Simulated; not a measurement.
# AlH4 (doublet): correlated methods under varied settings at distance Al1–H4 along a hydrogen transfer = 2.157 Å

What do other methods and options give for AlH4 (doublet) at this geometry, and how long do they take?

The runs use an electronic-structure code, Gaussian basis; the settings change from run to run.

7 further runs of the same task are left out: 6 that didn't finish, 1 set aside as unsound or not needed.

## (1) The system

The geometry derives from fragments relaxed apart (PBE0/def2-TZVP) and kept rigid, so it is no stationary point. A hydrogen atom is moved between rigid fragments.

5 atoms, charge 0, spin multiplicity 2.

Atoms are counted from 1 here; the program's logs count them from 0.

Bond lengths: Al1–H2 1.586 Å, Al1–H3 1.586 Å, H4–H5 0.840 Å. Angles: H2–Al1–H3 120.0°.

## (2) CISD/6-31G

in.yaml

```yaml
crystal:
  periodic: [false, false, false]
  atoms:
    - {symbol: Al, position_ang: [-0.115966, 0.000000, 0.000000]}
    - {symbol: H, position_ang: [-0.908890, 1.373384, 0.000000]}
    - {symbol: H, position_ang: [-0.908889, -1.373384, 0.000000]}
    - {symbol: H, position_ang: [2.041034, 0.000000, 0.000000]}
    - {symbol: H, position_ang: [2.881034, 0.000000, 0.000000]}
basis:
  gaussian: {orbitals: 6-31G}
magnetization: {spin_polarized: false, initial_magnetization: 1}
correlation: {active_space: {ras: {orbitals: [8, 1, 12], electrons: 17, max_holes: 2, max_particles: 2}, fixed_orbitals: true}}
```

Started as:

```sh
$ dft run in.yaml --threads 1 --pin off --events-out ev --progress --plain --max-ram 2393MiB
```

The program printed:

```text
Functional definition: HF
  name "HF"
  cite "Fock, Z. Phys. 61, 126 (1930) doi:10.1007/BF01340294"
  parent pbe
  exchange = exact_x
  correlation = 0
266 factors; integrals over basis functions are off by at most 8.3e-4 eV
mean field evaluation 1: about -6641.4758 eV, gradient 6.5e0 eV
mean field evaluation 2: about -6641.4774 eV, gradient 6.5e0 eV
mean field evaluation 4: about -6641.9753 eV, gradient 3.1e-1 eV
mean field evaluation 8: about -6641.9772 eV, gradient 2.2e-4 eV
mean field evaluation 16: about -6641.9763 eV, gradient 2.6e-1 eV
mean field -6641.97724187 eV, -244.0881615448 hartree, gradient 5.7e-7 eV, S^2 0.750000; 2 other end points of the search recorded, 0 dependent functions left out
reference -6641.97724187 eV, -244.0881615448 hartree; 9, 8 occupied and 12, 13 virtual orbitals, 266 factors
state -6643.98575508 eV, -244.1619730441 hartree
Total energy: -6643.98575508 eV, -244.1619730441 hartree
```

Run time: 0.99 s. Hardware: 1 thread of Arm Neoverse V2, shared host.

From the report: 7,914 determinants.

## (3) BCCD on UHF/def2-SVP

Edit in.yaml of step 2 so:

```diff
@@ -9,4 +9,6 @@
 basis:
-  gaussian: {orbitals: 6-31G}
-magnetization: {spin_polarized: false, initial_magnetization: 1}
-correlation: {active_space: {ras: {orbitals: [8, 1, 12], electrons: 17, max_holes: 2, max_particles: 2}, fixed_orbitals: true}}
+  gaussian: {orbitals: def2-SVP}
+magnetization: {spin_polarized: true, initial_magnetization: 1}
+correlation: {method: bccd, electrons: valence}
+accuracy: high
+output: {forces: true}
```

The command is unchanged.

The program printed, cut to the lines that bear on the results:

```text
Functional definition: HF
  name "HF"
  cite "Fock, Z. Phys. 61, 126 (1930) doi:10.1007/BF01340294"
  parent pbe
[...]
703 factors; integrals over basis functions are off by at most 3.9e-9 eV
[...]
mean field -6640.99427887 eV, -244.0520383207 hartree, gradient 2.9e-8 eV, S^2 0.764306; 3 other end points of the search recorded, 0 dependent functions left out
determinant -6640.99427887 eV, -244.0520383207 hartree, with singles and doubles -6644.05695754 eV, -244.1645896862 hartree
determinant -6639.56315134 eV, -243.9994453543 hartree, with singles and doubles -6642.78075978 eV, -244.1176902832 hartree
5 core orbitals not correlated: weight in the atoms' cores, before any rotation towards them, 1.000 or more for the frozen orbitals, at most 0.000 for the correlated occupied ones
reference -6640.99427887 eV, -244.0520383207 hartree; 4, 3 occupied and 29, 30 virtual orbitals, 703 factors
second order -2.31593017 eV of doubles, -0.00000000 eV of singles
cycle   1  -3.06226063 eV  change    4.2e-4 eV  update   2.4e-3
[...]
cycle  18  -3.06160967 eV  change  -4.3e-10 eV  update  7.5e-10
[...]
Total energy: -6644.05588853 eV, -244.1645504008 hartree
Atom 0 at    -0.115966     0.000000     0.000000 Å, force    -0.479013    -0.000000     0.000000 eV/Å
Atom 1 at    -0.908890     1.373384     0.000000 Å, force    -0.122264     0.074581     0.000000 eV/Å
Atom 2 at    -0.908889    -1.373384     0.000000 Å, force    -0.122264    -0.074581     0.000000 eV/Å
Atom 3 at     2.041034     0.000000     0.000000 Å, force     1.733709     0.000000    -0.000000 eV/Å
Atom 4 at     2.881034     0.000000     0.000000 Å, force    -1.010169    -0.000000     0.000000 eV/Å
Dipole moment:     0.093019     0.000000     0.000000 e Å
```

It took 3.6 s on 1 thread of Arm Neoverse V2, shared host.

From the report: ⟨S²⟩ of the determinant 0.764 (pure doublet: 0.75); correlation -3.0616 eV; largest double amplitude 0.03.

## (4) CCSDT(Q)/B/def2-mTZVP

Edit in.yaml of step 3 so:

```diff
@@ -9,6 +9,6 @@
 basis:
-  gaussian: {orbitals: def2-SVP}
-magnetization: {spin_polarized: true, initial_magnetization: 1}
-correlation: {method: bccd, electrons: valence}
-accuracy: high
+  gaussian: {orbitals: def2-mTZVP, point_charges: [{charge: -0.50, position_ang: [6.640, 0.514, -0.387]}]}
+magnetization: {spin_polarized: false, initial_magnetization: 1}
+hamiltonian: {xc: {name: PBE}, pseudopotentials: {relativity: none}}
+correlation: {method: ccsdt_q_b, electrons: outside_noble_gas}
 output: {forces: true}
```

The command is unchanged.

The program printed, cut to the lines that bear on the results:

```text
Functional definition: PBE
  name "PBE"
  cite "Perdew, Burke & Ernzerhof, Phys. Rev. Lett. 77, 3865 (1996) doi:10.1103/PhysRevLett.77.3865"
  parent pbe
[...]
569 factors; integrals over basis functions are off by at most 2.0e-7 eV
[...]
mean field -6654.98490460 eV, -244.5661843331 hartree, gradient 4.2e-6 eV, S^2 0.750000; 4 other end points of the search recorded, 0 dependent functions left out
5 core orbitals not correlated: weight in the atoms' cores, before any rotation towards them, 1.000 or more for the frozen orbitals, at most 0.000 for the correlated occupied ones
reference -6642.65991208 eV, -244.1132492124 hartree; 4, 3 occupied and 25, 26 virtual orbitals, 569 factors
second order -1.75474405 eV of doubles, -0.21896599 eV of singles
cycle   1  -2.35481170 eV  change   -3.8e-1 eV  update   5.5e-2
[...]
cycle  16  -2.59621729 eV  change    2.2e-8 eV  update   4.4e-7
perturbative correction -0.00078719 eV, -0.0000289286 hartree
[...]
Total energy: -6645.25691656 eV, -244.2086873667 hartree
Atom 0 at    -0.115966     0.000000     0.000000 Å, force    -0.128040     0.008058     0.007742 eV/Å
Atom 1 at    -0.908890     1.373384     0.000000 Å, force    -0.340629     0.298877    -0.003769 eV/Å
Atom 2 at    -0.908889    -1.373384     0.000000 Å, force    -0.343947    -0.305248    -0.003983 eV/Å
Atom 3 at     2.041034     0.000000     0.000000 Å, force     2.092768    -0.006634     0.005706 eV/Å
Atom 4 at     2.881034     0.000000     0.000000 Å, force    -1.271439     0.006409    -0.006225 eV/Å
Dipole moment:     0.221737     0.004147    -0.003791 e Å
```

Wall time 28 s (1 thread of Arm Neoverse V2, shared host); peak memory 0.46 GiB.

From the report: correlation -2.5970 eV; T1 0.024; largest double amplitude 0.03. The orbitals are Kohn-Sham ones, so correlation energy and T1 don't compare with those on Hartree-Fock orbitals.

## (5) CCSDT(Q)/B on ROHF/def2-SVP

Edit in.yaml of step 4 so:

```diff
@@ -9,6 +9,6 @@
 basis:
-  gaussian: {orbitals: def2-mTZVP, point_charges: [{charge: -0.50, position_ang: [6.640, 0.514, -0.387]}]}
+  gaussian: {orbitals: def2-SVP}
 magnetization: {spin_polarized: false, initial_magnetization: 1}
-hamiltonian: {xc: {name: PBE}, pseudopotentials: {relativity: none}}
 correlation: {method: ccsdt_q_b, electrons: outside_noble_gas}
+accuracy: high
 output: {forces: true}
```

Same command.

The program printed, cut to the lines that bear on the results:

```text
Functional definition: HF
  name "HF"
  cite "Fock, Z. Phys. 61, 126 (1930) doi:10.1007/BF01340294"
  parent pbe
[...]
703 factors; integrals over basis functions are off by at most 3.9e-9 eV
[...]
mean field -6640.91468745 eV, -244.0491133903 hartree, gradient 9.1e-9 eV, S^2 0.750000; 3 other end points of the search recorded, 0 dependent functions left out
determinant -6640.91468745 eV, -244.0491133903 hartree, with singles and doubles -6644.05620415 eV, -244.1645619996 hartree
determinant -6639.44977893 eV, -243.9952789950 hartree, with singles and doubles -6642.77924839 eV, -244.1176347409 hartree
5 core orbitals not correlated: weight in the atoms' cores, before any rotation towards them, 1.000 or more for the frozen orbitals, at most 0.000 for the correlated occupied ones
reference -6640.91468745 eV, -244.0491133903 hartree; 4, 3 occupied and 29, 30 virtual orbitals, 703 factors
second order -2.35771142 eV of doubles, -0.03471776 eV of singles
cycle   1  -2.91578164 eV  change   -5.2e-1 eV  update   5.8e-2
[...]
cycle  22  -3.19423486 eV  change  -1.4e-11 eV  update  7.9e-10
perturbative correction -0.00064717 eV, -0.0000237829 hartree
[...]
Total energy: -6644.10956948 eV, -244.1665231392 hartree
Atom 0 at    -0.115966     0.000000     0.000000 Å, force    -0.431969    -0.000000     0.000000 eV/Å
Atom 1 at    -0.908890     1.373384     0.000000 Å, force    -0.135174     0.096778     0.000000 eV/Å
Atom 2 at    -0.908889    -1.373384     0.000000 Å, force    -0.135174    -0.096778     0.000000 eV/Å
Atom 3 at     2.041034     0.000000     0.000000 Å, force     1.691321     0.000000    -0.000000 eV/Å
Atom 4 at     2.881034     0.000000     0.000000 Å, force    -0.989003    -0.000000     0.000000 eV/Å
Dipole moment:     0.089829     0.000000     0.000000 e Å
```

Wall time 64 s (1 thread of Arm Neoverse V2, shared host); peak memory 1.1 GiB.

From the report: correlation -3.1949 eV; T1 0.020; largest double amplitude 0.04.

## (6) All runs side by side

| level | correlated | functions | energy (eV) | time |
| --- | --- | --- | --- | --- |
| CISD/6-31G | all | 21 | -6643.9858 | 0.99 s |
| BCCD on UHF/def2-SVP | valence | 38 | -6644.0559 | 3.6 s |
| CCSDT(Q)/B/def2-mTZVP (beside a point charge, on PBE orbitals) | outside noble gas | 34 | -6645.2569 | 28 s |
| CCSDT(Q)/B on ROHF/def2-SVP | outside noble gas | 38 | -6644.1096 | 64 s |

## (7) Results

| quantity | value |
| --- | --- |
| runs | 4 |
| quickest | CISD/6-31G, 0.99 s |
| slowest | CCSDT(Q)/B on ROHF/def2-SVP, 64 s |

**Reading.** Total energies in different bases, with other cores or another treatment of relativity can't be set against each other. CCSDT(Q)/B on ROHF/def2-SVP took 65 times as long as CISD/6-31G; the jobs differ in more than the method.
